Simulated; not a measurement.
With PBE in a plane-wave PAW code, TiRu in the CsCl type structure (Pm-3m) relaxes to a = 3.081 Å. Its formation energy from the elements is -0.75 eV/atom, with no fitted shifts.

Electronic character: metallic (no gap).

The bulk modulus is 213 GPa.

Measured, for comparison: ΔH_f (eV/atom) -0.80 [room temperature; 298 K; as given in Amanda Wang, Ryan Kingsbury, Matthew McDermott et al., Scientific Reports (2021), doi:10.1038/s41598-021-94550-5] against -0.75. The calculation is for a static lattice.

The workflow started from an entry of the Crystallography Open Database (COD). Its standing as an ambient phase is unchecked. The PBE relaxation kept the symmetry of its start; its stability against distortions is not shown here. The run is not spin-polarised. The references are the lowest solids computed at this level, not always the standard phases. Spin–orbit coupling is left out wherever it is not named.

Potentials: the later of the program's two PAW sets.
